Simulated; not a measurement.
# AlSO (doublet): one geometry, many settings at a displaced geometry (v2)

Aim: run AlSO (doublet) at one geometry under a spread of methods and options, and see what each costs and gives.

Computed with an electronic-structure code, Gaussian basis. Level: the settings change from run to run.

25 further runs of the same task are left out: 12 for a known fault of the program, 4 that didn't finish, 9 set aside as unsound or not needed. Runs told in other sessions of the task aren't counted.

## Step 1: The geometry

The geometry is a PBE0/def2-TZVP stationary point (not a proven minimum) with its atoms shifted at random (size 0.100 Å).

3 atoms, charge 0, spin multiplicity 2.

Atoms are counted from 1 here; the program's logs count them from 0.

Bond lengths: Al1–O2 1.717 Å, O2–S3 1.608 Å. Angles: Al1–O2–S3 171.6°.

## Step 2: BCCD(T) on UHF/STO-3G

File in.yaml:

```yaml
crystal:
  periodic: [false, false, false]
  atoms:
    - {symbol: Al, position_ang: [0.084376, 0.005225, 1.674598]}
    - {symbol: O, position_ang: [-0.080498, 0.013599, -0.034509]}
    - {symbol: S, position_ang: [-0.003878, -0.018825, -1.640089]}
basis:
  gaussian: {orbitals: STO-3G}
magnetization: {spin_polarized: true, initial_magnetization: 1}
correlation: {method: bccd_t, electrons: valence}
output: {forces: true}
```

The run is started by

```console
$ dft run in.yaml --threads 1 --pin off --events-out ev --progress --plain --max-ram 2393MiB
```

Output, shortened:

```text
Functional definition: HF
  name "HF"
  cite "Fock, Z. Phys. 61, 126 (1930) doi:10.1007/BF01340294"
  parent pbe
[...]
262 factors; integrals over basis functions are off by at most 1.9e-5 eV
[...]
mean field -19210.79687149 eV, -705.9837634815 hartree, gradient 1.5e-10 eV, S^2 0.752266; 7 other end points of the search recorded, 0 dependent functions left out
determinant -19210.79687149 eV, -705.9837634815 hartree, with singles and doubles -19213.49244360 eV, -706.0828239294 hartree
determinant -19210.79520409 eV, -705.9837022057 hartree, with singles and doubles -19213.49040230 eV, -706.0827489130 hartree
determinant -19210.79687149 eV, -705.9837634815 hartree, with singles and doubles -19213.49446147 eV, -706.0828980849 hartree
determinant -19210.79520409 eV, -705.9837022057 hartree, with singles and doubles -19213.49245375 eV, -706.0828243025 hartree
11 core orbitals not correlated: weight in the atoms' cores, before any rotation towards them, 1.000 or more for the frozen orbitals, at most 0.000 for the correlated occupied ones
reference -19210.79687149 eV, -705.9837634815 hartree; 8, 7 occupied and 4, 5 virtual orbitals, 262 factors
second order -2.12995630 eV of doubles, -0.00000000 eV of singles
cycle   1  -2.65984967 eV  change    3.8e-2 eV  update   2.5e-2
[...]
cycle   7  -2.65238890 eV  change    1.3e-9 eV  update  7.5e-10
perturbative correction -0.19676032 eV, -0.0072308086 hartree
[...]
Total energy: -19213.64602071 eV, -706.0884677841 hartree
Atom 0 at     0.084376     0.005225     1.674598 Å, force    -0.098518    -0.001252    -1.547400 eV/Å
Atom 1 at    -0.080498     0.013599    -0.034509 Å, force    -0.077630     0.062333     4.106412 eV/Å
Atom 2 at    -0.003878    -0.018825    -1.640089 Å, force     0.176148    -0.061081    -2.559012 eV/Å
Dipole moment:     0.043778    -0.002039     0.469331 e Å
```

Wall time 1.4 s (1 thread of INTEL XEON PLATINUM 8581C at 2.10GHz, shared host).

From the report: ⟨S²⟩ of the determinant 0.752 (pure doublet: 0.75); correlation -2.8491 eV; largest double amplitude 0.11.

## Step 3: HF (ROHF)/cc-pVDZ

File in.yaml:

```yaml
crystal:
  periodic: [false, false, false]
  atoms:
    - {symbol: Al, position_ang: [0.084376, 0.005225, 1.674598]}
    - {symbol: O, position_ang: [-0.080498, 0.013599, -0.034509]}
    - {symbol: S, position_ang: [-0.003878, -0.018825, -1.640089]}
basis:
  gaussian: {orbitals: cc-pVDZ}
magnetization: {spin_polarized: false, initial_magnetization: 1}
hamiltonian: {xc: hf}
output: {orbitals: {seedname: orbitals}}
```

Launched as before.

Output:

```text
Functional definition: HF
  name "HF"
  cite "Fock, Z. Phys. 61, 126 (1930) doi:10.1007/BF01340294"
  parent pbe
  exchange = exact_x
  correlation = 0
503 factors; integrals over basis functions are off by at most 1.2e-3 eV
mean field evaluation 1: about -19435.5146 eV, gradient 2.6e1 eV
mean field evaluation 2: about -19435.5206 eV, gradient 2.6e1 eV
mean field evaluation 4: about -19437.1728 eV, gradient 3.6e0 eV
mean field evaluation 8: about -19437.2292 eV, gradient 5.4e-4 eV
mean field evaluation 16: about -19437.2292 eV, gradient 4.5e-2 eV
mean field evaluation 32: about -19437.2302 eV, gradient 1.1e-2 eV
mean field evaluation 64: about -19437.2297 eV, gradient 1.2e-3 eV
mean field evaluation 96: about -19437.2278 eV, gradient 3.3e-1 eV
mean field evaluation 128: about -19437.2292 eV, gradient 5.3e-6 eV
mean field -19437.23020958 eV, -714.3050351741 hartree, gradient 3.1e-6 eV, S^2 0.750000; 3 other end points of the search recorded, 0 dependent functions left out
reference -19437.23020958 eV, -714.3050351741 hartree; 19, 18 occupied and 31, 32 virtual orbitals, 503 factors
Total energy: -19437.23020958 eV, -714.3050351741 hartree
```

Wall time 1.7 s (1 thread of INTEL XEON PLATINUM 8581C at 2.10GHz, shared host).

## Step 4: MRCISD+Q(relaxed)(5,6)/6-31G

Changes to in.yaml since step 3:

```diff
@@ -7,5 +7,4 @@
 basis:
-  gaussian: {orbitals: cc-pVDZ}
+  gaussian: {orbitals: 6-31G}
 magnetization: {spin_polarized: false, initial_magnetization: 1}
-hamiltonian: {xc: hf}
-output: {orbitals: {seedname: orbitals}}
+correlation: {method: fic_mrcisd_q_relaxed, electrons: outside_noble_gas, active_space: {window: {electrons: 5, orbitals: 6}, states: [{multiplicity: 2, weights: [1, 0.5]}, {multiplicity: 4, weights: [1]}]}}
```

Launched as before.

Output, shortened:

```text
Functional definition: HF
  name "HF"
  cite "Fock, Z. Phys. 61, 126 (1930) doi:10.1007/BF01340294"
  parent pbe
[...]
664 factors; integrals over basis functions are off by at most 1.1e-7 eV
[...]
mean field -19434.74305424 eV, -714.2136339013 hartree, gradient 5.7e-6 eV, S^2 0.750000; 7 other end points of the search recorded, 0 dependent functions left out
reference -19434.74305424 eV, -714.2136339013 hartree; 19, 18 occupied and 16, 17 virtual orbitals, 664 factors
state -19435.40183220 eV, -714.2378435447 hartree
state -19435.38241457 eV, -714.2371299601 hartree
contracted CI cycle   1: correlation -0.00000000 eV, -0.0000000000 hartree, residual 1.96e1 eV
contracted CI cycle   2: correlation -4.33666196 eV, -0.1593693874 hartree, residual 3.37e0 eV
contracted CI cycle   3: correlation -4.56192090 eV, -0.1676475008 hartree, residual 1.22e0 eV
[...]
contracted CI cycle   2: correlation -4.32435887 eV, -0.1589172573 hartree, residual 3.30e0 eV
contracted CI cycle   3: correlation -4.55005036 eV, -0.1672112666 hartree, residual 1.17e0 eV
contracted CI cycle   4: correlation -4.57685807 eV, -0.1681964319 hartree, residual 4.06e-1 eV
contracted CI cycle   5: correlation -4.58150909 eV, -0.1683673537 hartree, residual 1.76e-1 eV
contracted CI cycle   6: correlation -4.58225373 eV, -0.1683947187 hartree, residual 7.17e-2 eV
contracted CI cycle   7: correlation -4.58237467 eV, -0.1683991631 hartree, residual 2.55e-2 eV
contracted CI cycle   8: correlation -4.58239065 eV, -0.1683997505 hartree, residual 9.54e-3 eV
contracted CI cycle   9: correlation -4.58239310 eV, -0.1683998404 hartree, residual 3.83e-3 eV
contracted CI cycle  10: correlation -4.58239350 eV, -0.1683998550 hartree, residual 1.56e-3 eV
state -19432.08022841 eV, -714.1157768569 hartree; corrected -19437.03310056 eV, -714.2977915513 hartree
Total energy: -19439.02106094 eV, -714.3708477477 hartree
```

It took 7 s on 1 thread of INTEL XEON PLATINUM 8581C at 2.10GHz, shared host.

From the report: 152 determinants; active occupations (of the averaged states) 1.80, 1.54, 1.20, 0.42, 0.03, 0.01.

## Step 5: CASSCF(1,9)/cc-pVDZ

File in.yaml:

```yaml
crystal:
  periodic: [false, false, false]
  atoms:
    - {symbol: Al, position_ang: [0.084376, 0.005225, 1.674598]}
    - {symbol: O, position_ang: [-0.080498, 0.013599, -0.034509]}
    - {symbol: S, position_ang: [-0.003878, -0.018825, -1.640089]}
basis:
  gaussian: {orbitals: cc-pVDZ}
magnetization: {spin_polarized: false, initial_magnetization: 1}
correlation: {active_space: {window: {electrons: 1, orbitals: 9}, states: [{multiplicity: 2, weights: [1, 0.5, 1]}], root: 2}}
output: {forces: true}
```

Launched as before.

Output, shortened:

```text
Functional definition: HF
  name "HF"
  cite "Fock, Z. Phys. 61, 126 (1930) doi:10.1007/BF01340294"
  parent pbe
[...]
913 factors; integrals over basis functions are off by at most 1.5e-7 eV
[...]
mean field -19437.23036867 eV, -714.3050410206 hartree, gradient 1.7e-10 eV, S^2 0.750000; 11 other end points of the search recorded, 0 dependent functions left out
reference -19437.23036867 eV, -714.3050410206 hartree; 19, 18 occupied and 31, 32 virtual orbitals, 913 factors
state -19436.82456752 eV, -714.2901281037 hartree
state -19431.14258800 eV, -714.0813192074 hartree
state -19430.64700063 eV, -714.0631067075 hartree
[...]
Total energy: -19430.64700063 eV, -714.0631067075 hartree
Atom 0 at     0.084376     0.005225     1.674598 Å, force     0.650434    -0.046804     5.584421 eV/Å
Atom 1 at    -0.080498     0.013599    -0.034509 Å, force    -0.478664    -0.055513   -11.675878 eV/Å
Atom 2 at    -0.003878    -0.018825    -1.640089 Å, force    -0.171771     0.102318     6.091458 eV/Å
Dipole moment:    -0.093367    -0.005226    -1.806243 e Å
```

Run time: 33 s. Hardware: 1 thread of INTEL XEON PLATINUM 8581C at 2.10GHz, shared host.

From the report: 9 determinants; active occupations (of the averaged states) 0.40, 0.40, 0.20, 0.00, 0.00, 0.00, 0.00, 0.00, 0.00.

## Step 6: BCCD(T)/cc-pVDZ

Changes to in.yaml since step 5:

```diff
@@ -9,3 +9,5 @@
 magnetization: {spin_polarized: false, initial_magnetization: 1}
-correlation: {active_space: {window: {electrons: 1, orbitals: 9}, states: [{multiplicity: 2, weights: [1, 0.5, 1]}], root: 2}}
-output: {forces: true}
+hamiltonian: {xc: {name: PBE}}
+correlation: {method: bccd_t, electrons: outside_noble_gas}
+accuracy: high
+scf: {omitted_lower_state_checks: [cluster_reference]}
```

Same command.

Output, shortened:

```text
Functional definition: PBE
  name "PBE"
  cite "Perdew, Burke & Ernzerhof, Phys. Rev. Lett. 77, 3865 (1996) doi:10.1103/PhysRevLett.77.3865"
  parent pbe
[...]
988 factors; integrals over basis functions are off by at most 3.8e-9 eV
[...]
mean field -19468.12894041 eV, -715.4405425882 hartree, gradient 4.9e-9 eV, S^2 0.750000; 6 other end points of the search recorded, 0 dependent functions left out
11 core orbitals not correlated: weight in the atoms' cores, before any rotation towards them, 1.000 or more for the frozen orbitals, at most 0.000 for the correlated occupied ones
reference -19436.30212603 eV, -714.2709287330 hartree; 8, 7 occupied and 31, 32 virtual orbitals, 988 factors
second order -9.97072825 eV of doubles, -0.61118205 eV of singles
cycle   1  -10.06409474 eV  change    5.1e-1 eV  update   1.4e-1
[...]
cycle  26  -10.64020446 eV  change   8.4e-10 eV  update   1.7e-9
perturbative correction -0.31948531 eV, -0.0117408686 hartree
Total energy: -19447.26181580 eV, -714.6736899033 hartree
Checks for a lower state left out: cluster_reference
```

It took 31 s on 1 thread of INTEL XEON PLATINUM 8581C at 2.10GHz, shared host.

From the report: correlation -10.9597 eV; largest double amplitude 0.10.

## Step 7: MP2 on ROHF/cc-pVDZ

Changes to in.yaml since step 6:

```diff
@@ -9,5 +9,4 @@
 magnetization: {spin_polarized: false, initial_magnetization: 1}
-hamiltonian: {xc: {name: PBE}}
-correlation: {method: bccd_t, electrons: outside_noble_gas}
-accuracy: high
-scf: {omitted_lower_state_checks: [cluster_reference]}
+correlation: {method: mp2, electrons: all}
+scf: {lower_state_search: light}
+output: {forces: true}
```

Launched as before.

Output, shortened:

```text
Functional definition: HF
  name "HF"
  cite "Fock, Z. Phys. 61, 126 (1930) doi:10.1007/BF01340294"
  parent pbe
[...]
503 factors; integrals over basis functions are off by at most 1.2e-3 eV
[...]
mean field -19437.23020958 eV, -714.3050351741 hartree, gradient 4.6e-11 eV, S^2 0.750000; 11 other end points of the search recorded, 0 dependent functions left out
[...]
reference -19437.23020958 eV, -714.3050351741 hartree; 19, 18 occupied and 31, 32 virtual orbitals, 503 factors
second order -9.47935055 eV of doubles, -0.07624479 eV of singles
[...]
Total energy: -19446.78580492 eV, -714.6561968261 hartree
Atom 0 at     0.084376     0.005225     1.674598 Å, force     0.073783    -0.000375     1.048485 eV/Å
Atom 1 at    -0.080498     0.013599    -0.034509 Å, force    -0.114759     0.024972     0.420515 eV/Å
Atom 2 at    -0.003878    -0.018825    -1.640089 Å, force     0.040976    -0.024597    -1.469000 eV/Å
Dipole moment:     0.041418    -0.005168     0.171598 e Å
```

Wall time 7.5 s (1 thread of INTEL XEON PLATINUM 8581C at 2.10GHz, shared host).

## Step 8: CCSD(T) on UHF/def2-SVP

File in.yaml:

```yaml
crystal:
  periodic: [false, false, false]
  atoms:
    - {symbol: Al, position_ang: [0.084376, 0.005225, 1.674598]}
    - {symbol: O, position_ang: [-0.080498, 0.013599, -0.034509]}
    - {symbol: S, position_ang: [-0.003878, -0.018825, -1.640089]}
basis:
  gaussian: {orbitals: def2-SVP}
magnetization: {spin_polarized: true, initial_magnetization: 1}
hamiltonian: {pseudopotentials: {relativity: none}}
correlation: {method: ccsd_t, electrons: all, diis_vectors: 2}
```

Same command.

Output, shortened:

```text
Functional definition: HF
  name "HF"
  cite "Fock, Z. Phys. 61, 126 (1930) doi:10.1007/BF01340294"
  parent pbe
[...]
444 factors; integrals over basis functions are off by at most 1.4e-3 eV
[...]
mean field -19430.02056822 eV, -714.0400857411 hartree, gradient 5.8e-11 eV, S^2 0.760309; 16 other end points of the search recorded, 0 dependent functions left out
determinant -19430.02056822 eV, -714.0400857411 hartree, with singles and doubles -19440.20000984 eV, -714.4141733209 hartree
determinant -19430.01945512 eV, -714.0400448355 hartree, with singles and doubles -19440.19946812 eV, -714.4141534128 hartree
determinant -19427.60072044 eV, -713.9511579753 hartree, with singles and doubles -19437.13810725 eV, -714.3016504761 hartree
determinant -19427.60062402 eV, -713.9511544322 hartree, with singles and doubles -19437.13818953 eV, -714.3016534996 hartree
determinant -19427.59840901 eV, -713.9510730318 hartree, with singles and doubles -19437.14053500 eV, -714.3017396941 hartree
determinant -19427.45456054 eV, -713.9457866981 hartree, with singles and doubles -19436.74505964 eV, -714.2872062427 hartree
determinant -19427.44297230 eV, -713.9453608383 hartree, with singles and doubles -19436.73084817 eV, -714.2866839808 hartree
determinant -19430.02056822 eV, -714.0400857411 hartree, with singles and doubles -19440.20097134 eV, -714.4142086552 hartree
determinant -19430.01945512 eV, -714.0400448355 hartree, with singles and doubles -19440.20042746 eV, -714.4141886682 hartree
reference -19430.02056822 eV, -714.0400857411 hartree; 19, 18 occupied and 31, 32 virtual orbitals, 444 factors
second order -9.47450966 eV of doubles, -0.00000000 eV of singles
cycle   1  -10.18040000 eV  change    3.1e-6 eV  update   3.1e-6
perturbative correction -0.27921382 eV, -0.0102609185 hartree
Total energy: -19440.48018204 eV, -714.4244694592 hartree
```

It took 34 s on 1 thread of INTEL XEON PLATINUM 8581C at 2.10GHz, shared host; peak memory 0.28 GiB.

From the report: ⟨S²⟩ of the determinant 0.760 (pure doublet: 0.75); correlation -10.4596 eV; T1 0.015; largest double amplitude 0.08.

## Step 9: MP2 on UHF/def2-SVP

Changes to in.yaml since step 8:

```diff
@@ -9,3 +9,3 @@
 magnetization: {spin_polarized: true, initial_magnetization: 1}
-hamiltonian: {pseudopotentials: {relativity: none}}
-correlation: {method: ccsd_t, electrons: all, diis_vectors: 2}
+correlation: {method: mp2, electrons: all}
+scf: {lower_state_search: full}
```

Launched as before.

Output, shortened:

```text
Functional definition: HF
  name "HF"
  cite "Fock, Z. Phys. 61, 126 (1930) doi:10.1007/BF01340294"
  parent pbe
[...]
444 factors; integrals over basis functions are off by at most 1.4e-3 eV
[...]
mean field -19430.02056822 eV, -714.0400857411 hartree, gradient 5.8e-11 eV, S^2 0.760309; 17 other end points of the search recorded, 0 dependent functions left out
reference -19430.02056822 eV, -714.0400857411 hartree; 19, 18 occupied and 31, 32 virtual orbitals, 444 factors
second order -9.47450966 eV of doubles, -0.00000000 eV of singles
Total energy: -19439.49507788 eV, -714.3882675490 hartree
```

It took 4.6 s on 1 thread of INTEL XEON PLATINUM 8581C at 2.10GHz, shared host.

From the report: ⟨S²⟩ of the determinant 0.760 (pure doublet: 0.75).

## Step 10: CCSD(T) on UHF/def2-SVP

Changes to in.yaml since step 9:

```diff
@@ -7,5 +7,5 @@
 basis:
-  gaussian: {orbitals: def2-SVP}
+  gaussian: {orbitals: def2-SVP, point_charges: [{charge: 1.00, position_ang: [2.659, -0.992, -0.168]}]}
 magnetization: {spin_polarized: true, initial_magnetization: 1}
-correlation: {method: mp2, electrons: all}
-scf: {lower_state_search: full}
+correlation: {method: ccsd_t, electrons: outside_noble_gas}
+scf: {lower_state_search: light}
```

Launched as before.

Output, shortened:

```text
Functional definition: HF
  name "HF"
  cite "Fock, Z. Phys. 61, 126 (1930) doi:10.1007/BF01340294"
  parent pbe
[...]
444 factors; integrals over basis functions are off by at most 1.4e-3 eV
[...]
mean field -19430.38445795 eV, -714.0534584421 hartree, gradient 2.6e-6 eV, S^2 0.760389; 16 other end points of the search recorded, 0 dependent functions left out
determinant -19430.38445795 eV, -714.0534584421 hartree, with singles and doubles -19440.06246919 eV, -714.4091187951 hartree
determinant -19430.11731417 eV, -714.0436410891 hartree, with singles and doubles -19439.80993724 eV, -714.3998384171 hartree
determinant -19428.44459348 eV, -713.9821697378 hartree, with singles and doubles -19437.22075730 eV, -714.3046878094 hartree
determinant -19428.27325152 eV, -713.9758730369 hartree, with singles and doubles -19437.25335863 eV, -714.3058858860 hartree
[...]
determinant -19427.41483180 eV, -713.9443266941 hartree, with singles and doubles -19436.21056447 eV, -714.2675639075 hartree
determinant -19427.20217436 eV, -713.9365116772 hartree, with singles and doubles -19437.50077725 eV, -714.3149783526 hartree
determinant -19430.38445795 eV, -714.0534584421 hartree, with singles and doubles -19440.06329738 eV, -714.4091492306 hartree
determinant -19430.11731417 eV, -714.0436410891 hartree, with singles and doubles -19439.81062319 eV, -714.3998636253 hartree
11 core orbitals not correlated: weight in the atoms' cores, before any rotation towards them, 1.000 or more for the frozen orbitals, at most 0.000 for the correlated occupied ones
reference -19430.38445795 eV, -714.0534584421 hartree; 8, 7 occupied and 31, 32 virtual orbitals, 444 factors
second order -8.93669856 eV of doubles, -0.00000000 eV of singles
cycle   1  -9.67883904 eV  change    3.9e-7 eV  update   4.2e-6
perturbative correction -0.26606441 eV, -0.0097776868 hartree
Total energy: -19440.32936140 eV, -714.4189269030 hartree
```

Run time: 8 s. Hardware: 1 thread of INTEL XEON PLATINUM 8581C at 2.10GHz, shared host.

From the report: ⟨S²⟩ of the determinant 0.760 (pure doublet: 0.75); correlation -9.9449 eV; T1 0.023; largest double amplitude 0.12.

## Step 11: The runs in one table

Where basis and cores are those of an earlier UCCSDT(Q)/cc-pVDZ run (-19447.4572 eV), and the records show the same count of frozen orbitals and kind of state, the miss against it is given; a blank cell means that this couldn't be shown.

| level | correlated | functions | energy (eV) | from UCCSDT(Q) (meV) | time |
| --- | --- | --- | --- | --- | --- |
| BCCD(T) on UHF/STO-3G | valence | 23 | -19213.6460 |  | 1.4 s |
| HF (ROHF)/cc-pVDZ |  | 50 | -19437.2302 | 10227.0 | 1.7 s |
| MRCISD+Q(relaxed)(5,6)/6-31G (mean of several states) | outside noble gas | 35 | -19439.0211 |  | 7 s |
| CASSCF(1,9)/cc-pVDZ (excited root 2 of an average) |  | 50 | -19430.6470 |  | 33 s |
| BCCD(T)/cc-pVDZ (on PBE orbitals) | outside noble gas | 50 | -19447.2618 | 195.4 | 31 s |
| MP2 on ROHF/cc-pVDZ | all | 50 | -19446.7858 |  | 7.5 s |
| CCSD(T) on UHF/def2-SVP | all | 50 | -19440.4802 |  | 34 s |
| MP2 on UHF/def2-SVP | all | 50 | -19439.4951 |  | 4.6 s |
| CCSD(T) on UHF/def2-SVP (beside a point charge) | outside noble gas | 50 | -19440.3294 |  | 8 s |

## Step 12: Summary of results

```
quantity                          value
    runs                              9
quickest   BCCD(T) on UHF/STO-3G, 1.4 s
 slowest  CCSD(T) on UHF/def2-SVP, 34 s
```

In words: Total energies in different bases, with other cores or another treatment of relativity can't be set against each other. CCSD(T) on UHF/def2-SVP took 24 times as long as BCCD(T) on UHF/STO-3G; the jobs differ in more than the method. Hartree-Fock, CASSCF and CASCI lack dynamic correlation by design. Cores frozen from Kohn-Sham orbitals shift the total energy.

Hardware for the timed runs behind this: one thread of Intel Xeon Platinum 8581C. The machines were shared with other jobs. The program was a development build.
